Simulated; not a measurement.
**Computed properties of SrO**

SrO:
```cif
data_OSr
_chemical_formula_sum 'Sr1 O1'
_space_group_name_H-M_alt 'P 1'
_space_group_IT_number 1
_cell_length_a 3.62229
_cell_length_b 3.62229
_cell_length_c 3.62229
_cell_angle_alpha 60.000
_cell_angle_beta 60.000
_cell_angle_gamma 60.000
loop_
_space_group_symop_operation_xyz
  'x, y, z'
loop_
_atom_site_label
_atom_site_type_symbol
_atom_site_fract_x
_atom_site_fract_y
_atom_site_fract_z
_atom_site_occupancy
Sr1 Sr 0.50000 0.50000 0.50000 1
O1 O 0.00000 0.00000 0.00000 1
```

Space group Fm-3m (No. 225), rock salt; conventional cell a = b = c = 5.123 Å, α = β = γ = 90.00°.

Method: DFT-PBEsol with PAW potentials. Geometry: relaxed at this level of theory. Other levels are named where they apply.

### Cell and energy

```yaml
volume_per_atom: 16.80 Å³
density: 5.12 g/cm³
Formation energy from the elements (no fitted shifts): -2774 meV/atom
```

### Electronic structure

```yaml
band_gap: 3.20 eV (indirect)
valence_band_maximum: at Γ
conduction_band_minimum: at X (3 equivalent valleys)
smallest_direct_gap_on_the_standard_path: 3.27 eV
electron_effective_mass: 0.39, 0.39, 1.2 mₑ (principal values)
Electron effective mass with spin–orbit coupling: 0.39, 0.39, 1.2 mₑ (principal values)
Hole effective mass, band 1 of 3 at the edge: 4.1 along [100], 4.1 along [110], 1.2 along [111] (mₑ)
Hole effective mass, band 2 of 3 at the edge: 4.1 along [100], 0.91 along [110], 1.2 along [111] (mₑ)
Hole effective mass, band 3 of 3 at the edge: 0.31 along [100], 0.42 along [110], 0.48 along [111] (mₑ)
Hole effective mass with spin–orbit coupling, band 1 of 2 at the edge: 4.3 along [100], 1.6 along [110], 1.2 along [111] (mₑ)
Hole effective mass with spin–orbit coupling, band 2 of 2 at the edge: 0.45 along [100], 0.53 along [110], 0.60 along [111] (mₑ)
HSE06 gap on the PBEsol cell: 4.79 eV
Gap with spin–orbit coupling: 3.18 eV
```

### Mechanics

```yaml
Bulk modulus (Birch–Murnaghan fit): 93.8 GPa
Pressure derivative B′: 4.5
Elastic constants (relaxed ions, GPa): C11 = 184, C12 = 48.8, C44 = 54.8
mechanical_stability: stable (all eigenvalues of C positive)
hill_bulk_and_shear_moduli: 93.9 and 59.6 GPa
Young's modulus: 148 GPa
Poisson's ratio: 0.24
debye_temperature_from_the_elastic_constants: 440 K
```

### Dielectric response

```yaml
Electronic dielectric constant ε∞ (DFPT): 3.87
Born charges (a third of the trace): Sr +2.46, O -2.46 e
```

Measured values beside these (the calculation is for a static lattice, so differences also hold thermal and zero-point effects unless the basis says static lattice):

| quantity | measured | PBEsol | basis and source |
|---|---|---|---|
| a (Å) | 5.160 | 5.123 | room temperature; 300 K; as given in Juan A. Santana, Jaron T. Krogel, Paul R. C. Kent et al., The Journal of Chemical Physics (2016), arXiv:1608.06321 |
| B₀ (GPa) | 91.0 | 93.8 | room temperature; 300 K; as given in Juan A. Santana, Jaron T. Krogel, Paul R. C. Kent et al., The Journal of Chemical Physics (2016), arXiv:1608.06321 |
| K_Hill (GPa) | 91.2 | 93.9 | temperature not stated; as given in Cormac Toher, Corey Oses, Jose J. Plata et al., Physical Review Materials (2017), arXiv:1611.05714 |
| G_Hill (GPa) | 58.7 | 59.6 | temperature not stated; as given in Cormac Toher, Corey Oses, Jose J. Plata et al., Physical Review Materials (2017), arXiv:1611.05714 |
| C11 (GPa) | 175 | 184 | temperature not stated; as given in arXiv:1811.08464 |
| C12 (GPa) | 49.1 | 48.8 | temperature not stated; as given in arXiv:1811.08464 |
| C44 (GPa) | 55.9 | 54.8 | temperature not stated; as given in arXiv:1811.08464 |
| ΔH_f (eV/atom) | -3.07 | -2.77 | room temperature; 298 K; as given in arXiv:1811.08952 |

The cell was relaxed with PBEsol under the symmetry of its start. The references are the lowest solids computed at this level, not always the standard phases (solids in place of the gases). Spin–orbit coupling is left out wherever it is not named.

Potentials: the earlier of the program's two PAW sets. The files were generated under PBE; for other functionals the program regenerates the frozen cores, and for LDA and PBEsol the local potential too.
